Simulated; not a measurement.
**H2Cl (doublet): one geometry, many settings at distance H1–H2 along a hydrogen transfer = 0.835 Å**

What do other methods and options give for H2Cl (doublet) at this geometry, and how long do they take?

The runs use an electronic-structure code, Gaussian basis; the settings change from run to run.

7 further runs of the same task are left out: 7 that didn't finish.

**1. What is computed**

The geometry derives from fragments relaxed apart (PBE0/def2-TZVP) and kept rigid, so it is no stationary point. A hydrogen atom is moved between rigid fragments.

3 atoms, charge 0, spin multiplicity 2.

Atoms are counted from 1 here; the program's logs count them from 0.

Bond lengths: H1–H2 0.835 Å, H2–Cl3 1.576 Å. Angles: H1–H2–Cl3 180.0°.

**2. BCCD(T) on ROHF/cc-pVDZ**

File in.yaml:

```yaml
crystal:
  periodic: [false, false, false]
  atoms:
    - {symbol: H, position_ang: [0.000000, 0.000000, -1.082000]}
    - {symbol: H, position_ang: [0.000000, 0.000000, -0.247000]}
    - {symbol: Cl, position_ang: [0.000000, 0.000000, 1.329000]}
basis:
  gaussian: {orbitals: cc-pVDZ}
magnetization: {spin_polarized: false, initial_magnetization: 1}
correlation: {method: bccd_t, electrons: outside_noble_gas}
scf: {omitted_lower_state_checks: [cluster_reference]}
```

On the command line:

```console
dft run in.yaml --threads 1 --pin off --events-out ev --progress --plain --max-ram 2393MiB
```

Output, shortened:

```text
Functional definition: HF
  name "HF"
  cite "Fock, Z. Phys. 61, 126 (1930) doi:10.1007/BF01340294"
  parent pbe
[...]
280 factors; integrals over basis functions are off by at most 1.3e-3 eV
[...]
mean field -12532.48525347 eV, -460.5603382414 hartree, gradient 6.6e-7 eV, S^2 0.750000; 7 other end points of the search recorded, 0 dependent functions left out
5 core orbitals not correlated: weight in the atoms' cores, before any rotation towards them, 1.000 or more for the frozen orbitals, at most 0.000 for the correlated occupied ones
reference -12532.48525347 eV, -460.5603382414 hartree; 5, 4 occupied and 18, 19 virtual orbitals, 280 factors
second order -4.22954278 eV of doubles, -0.13111727 eV of singles
cycle   1  -4.84319626 eV  change   -4.8e-1 eV  update   4.7e-2
[...]
cycle  10  -4.97752713 eV  change   -1.1e-6 eV  update   2.7e-6
perturbative correction -0.07037808 eV, -0.0025863469 hartree
Total energy: -12537.53315868 eV, -460.7458453363 hartree
Checks for a lower state left out: cluster_reference
```

Run time: 0.75 s. Hardware: 1 thread of Intel Xeon Platinum 8375C at 2.90GHz, shared host.

From the report: correlation -5.0479 eV; largest double amplitude 0.06.

**3. CCSD on ROHF/def2-SVPD**

File in.yaml:

```yaml
crystal:
  periodic: [false, false, false]
  atoms:
    - {symbol: H, position_ang: [0.000000, 0.000000, -1.082000]}
    - {symbol: H, position_ang: [0.000000, 0.000000, -0.247000]}
    - {symbol: Cl, position_ang: [0.000000, 0.000000, 1.329000]}
basis:
  gaussian: {orbitals: def2-SVPD}
magnetization: {spin_polarized: false, initial_magnetization: 1}
correlation: {method: ccsd, electrons: outside_noble_gas}
output: {forces: true}
```

Same command.

Output, shortened:

```text
Functional definition: HF
  name "HF"
  cite "Fock, Z. Phys. 61, 126 (1930) doi:10.1007/BF01340294"
  parent pbe
[...]
405 factors; integrals over basis functions are off by at most 1.1e-3 eV
[...]
mean field -12528.58212092 eV, -460.4169007658 hartree, gradient 8.3e-6 eV, S^2 0.750000; 9 other end points of the search recorded, 0 dependent functions left out
[...]
determinant -12528.58212092 eV, -460.4169007658 hartree, with singles and doubles -12533.95139291 eV, -460.6142178720 hartree
determinant -12527.47813050 eV, -460.3763298662 hartree, with singles and doubles -12532.56793660 eV, -460.5633767904 hartree
5 core orbitals not correlated: weight in the atoms' cores, before any rotation towards them, 1.000 or more for the frozen orbitals, at most 0.000 for the correlated occupied ones
reference -12528.58212092 eV, -460.4169007658 hartree; 5, 4 occupied and 33, 34 virtual orbitals, 405 factors
second order -4.59274748 eV of doubles, -0.13697535 eV of singles
cycle   1  -5.34977648 eV  change   -1.4e-1 eV  update   2.0e-2
[...]
cycle  11  -5.36353874 eV  change    3.2e-8 eV  update   3.5e-7
[...]
Total energy: -12533.94565966 eV, -460.6140071788 hartree
Atom 0 at     0.000000     0.000000    -1.082000 Å, force     0.000000    -0.000000    -0.223353 eV/Å
Atom 1 at     0.000000     0.000000    -0.247000 Å, force    -0.000000     0.000000    -0.431403 eV/Å
Atom 2 at     0.000000     0.000000     1.329000 Å, force     0.000000    -0.000000     0.654756 eV/Å
Dipole moment:    -0.000000    -0.000000    -0.233406 e Å
```

It took 2.6 s on 1 thread of Intel Xeon Platinum 8375C at 2.90GHz, shared host.

From the report: correlation -5.3635 eV; T1 0.025; largest double amplitude 0.05.

**4. CASSCF(1,4)/6-31G**

in.yaml: that of step 3 with these lines changed.

```diff
@@ -7,5 +7,4 @@
 basis:
-  gaussian: {orbitals: def2-SVPD}
+  gaussian: {orbitals: 6-31G, fitting: {mean_field: def2-universal-jkfit}}
 magnetization: {spin_polarized: false, initial_magnetization: 1}
-correlation: {method: ccsd, electrons: outside_noble_gas}
-output: {forces: true}
+correlation: {active_space: {window: {electrons: 1, orbitals: 4}}}
```

The command is unchanged.

Output:

```text
Functional definition: HF
  name "HF"
  cite "Fock, Z. Phys. 61, 126 (1930) doi:10.1007/BF01340294"
  parent pbe
  exchange = exact_x
  correlation = 0
164 factors; integrals over basis functions are off by at most 5.5e-2 eV
mean field evaluation 1: about -12530.8996 eV, gradient 8.9e0 eV
mean field evaluation 2: about -12531.4223 eV, gradient 4.3e0 eV
mean field evaluation 4: about -12531.5454 eV, gradient 8.2e-1 eV
mean field evaluation 8: about -12530.3481 eV, gradient 6.5e0 eV
mean field evaluation 16: about -12531.5635 eV, gradient 3.5e-1 eV
mean field -12531.56864859 eV, -460.5266536335 hartree, gradient 8.2e-7 eV, S^2 0.750000; 7 other end points of the search recorded, 0 dependent functions left out
reference -12531.56864859 eV, -460.5266536335 hartree; 10, 9 occupied and 7, 8 virtual orbitals, 164 factors
state -12531.56864859 eV, -460.5266536335 hartree
Total energy: -12531.56864859 eV, -460.5266536335 hartree
```

Run time: 0.24 s. Hardware: 1 thread of Intel Xeon Platinum 8375C at 2.90GHz, shared host.

From the report: 4 determinants; active occupations 1.00, 0.00, 0.00, 0.00. With so small a space the active step adds no correlation: the energy is the mean field's.

**5. CASSCF(5,6)/6-31++G****

File in.yaml:

```yaml
crystal:
  periodic: [false, false, false]
  atoms:
    - {symbol: H, position_ang: [0.000000, 0.000000, -1.082000]}
    - {symbol: H, position_ang: [0.000000, 0.000000, -0.247000]}
    - {symbol: Cl, position_ang: [0.000000, 0.000000, 1.329000]}
basis:
  gaussian: {orbitals: "6-31++G**"}
magnetization: {spin_polarized: false, initial_magnetization: 1}
correlation: {active_space: {window: {electrons: 5, orbitals: 6}}}
scf: {lower_state_search: full}
output: {forces: true}
```

The command is unchanged.

Output, shortened:

```text
Functional definition: HF
  name "HF"
  cite "Fock, Z. Phys. 61, 126 (1930) doi:10.1007/BF01340294"
  parent pbe
[...]
308 factors; integrals over basis functions are off by at most 9.2e-4 eV
[...]
mean field -12531.89740279 eV, -460.5387351275 hartree, gradient 1.7e-6 eV, S^2 0.750000; 10 other end points of the search recorded, 0 dependent functions left out
reference -12531.89740279 eV, -460.5387351275 hartree; 10, 9 occupied and 25, 26 virtual orbitals, 308 factors
state -12533.11134142 eV, -460.5833465494 hartree
[...]
Total energy: -12533.11134142 eV, -460.5833465494 hartree
Atom 0 at     0.000000     0.000000    -1.082000 Å, force     0.000000     0.000000     0.205109 eV/Å
Atom 1 at     0.000000     0.000000    -0.247000 Å, force    -0.000000    -0.000000    -1.548226 eV/Å
Atom 2 at     0.000000     0.000000     1.329000 Å, force     0.000000     0.000000     1.343117 eV/Å
Dipole moment:    -0.000000    -0.000000    -0.213801 e Å
```

Run time: 5.5 s. Hardware: 1 thread of Intel Xeon Platinum 8375C at 2.90GHz, shared host.

From the report: 300 determinants; active occupations 1.99, 1.96, 1.00, 0.03, 0.01, 0.01.

**6. The runs in one table**

| level | correlated | functions | energy (eV) | time |
| --- | --- | --- | --- | --- |
| BCCD(T) on ROHF/cc-pVDZ | outside noble gas | 28 | -12537.5332 | 0.75 s |
| CCSD on ROHF/def2-SVPD | outside noble gas | 43 | -12533.9457 | 2.6 s |
| CASSCF(1,4)/6-31G |  | 17 | -12531.5686 | 0.24 s |
| CASSCF(5,6)/6-31++G** |  | 35 | -12533.1113 | 5.5 s |

**7. Summary of results**

| quantity | value |
| --- | --- |
| runs | 4 |
| quickest | CASSCF(1,4)/6-31G, 0.24 s |
| slowest | CASSCF(5,6)/6-31++G**, 5.5 s |

**Reading.** Total energies in different bases, with other cores or another treatment of relativity can't be set against each other. CASSCF(5,6)/6-31++G** took 23 times as long as CASSCF(1,4)/6-31G; the jobs differ in more than the method.
